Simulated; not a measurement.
According to LDA (plane waves, PAW), P in the black phosphorus structure (Cmce) relaxes to a = 3.312 Å, b = 10.172 Å, c = 4.119 Å. P has 3 nearest neighbours from 2.22 Å (trigonal pyramidal).

Electronic character: metallic (no gap).

Measured, for comparison: gap (eV) 0.35 [temperature not stated; as given in arXiv:1807.05623] against 0.00; V (Å³/atom) 18.97 [temperature not stated; as given in S. Appalakondaiah, G. Vaitheeswaran, S. Lebègue et al., Physical Review B (2012), arXiv:1211.3512] against 17.35. The calculation is for a static lattice.

Symmetry was held in the LDA relaxation. A crystal of weakly bound layers computed without a dispersion correction: the cell and the soft elastic constants depend strongly on that.

Potentials: the earlier of the program's two PAW sets. The files were generated under PBE; for other functionals the program regenerates the frozen cores, and for LDA and PBEsol the local potential too.
